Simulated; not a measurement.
System: chalcopyrite AgGaSe₂. Method: RPBE (plane waves, PAW).

Settings: plane-wave cutoff 520 eV, 8×8×8 k mesh, Fermi–Dirac smearing 0.01 eV, no spin polarisation, scalar-relativistic PAW data made under PBE.

Shape and atoms are relaxed at each volume.

The direct gap at Γ against volume; x = 100 ln(V/26.865 Å³). One gap is withheld.

| V (Å³/atom) | x | gap (eV) |
|---|---|---|
| 25.790 | -4.08 | 0.364 |
| 26.328 | -2.02 | 0.319 |
| 26.865 | 0.00 | 0.280 |
| 27.402 | 1.98 | 0.243 |
| 27.939 | 3.92 | ? |

Q: Fit a straight line to the rows shown, give the volume deformation potential and predict the withheld gap.

A: Means of the 4 rows: x̄ = -1.030, ȳ = 0.3015 eV. Σ(x − x̄)(y − ȳ) = -0.4062 and Σ(x − x̄)² = 20.404, so the slope is -0.0199 eV per unit of x, and dE_g/d ln V = -2.0 eV. At x = 3.92: 0.3015 + (-0.0199) × (3.92 − (-1.030)) = 0.203 eV. The run gives 0.209 eV, 0.006 eV above the line, as the curve bends the same way over all rows.

Measured, for comparison: band gap 1.83 eV (temperature not stated, not corrected to a static lattice, direct or pseudo-direct at Γ; as tabulated in Ghosh et al. (2024), arXiv:2401.16805).

Spin–orbit coupling is not included.

Note: the relaxed cell is over a tenth larger than the published one. RPBE tends to overestimate the volumes of such solids, and since the gap falls with volume, this lowers the computed gap further.
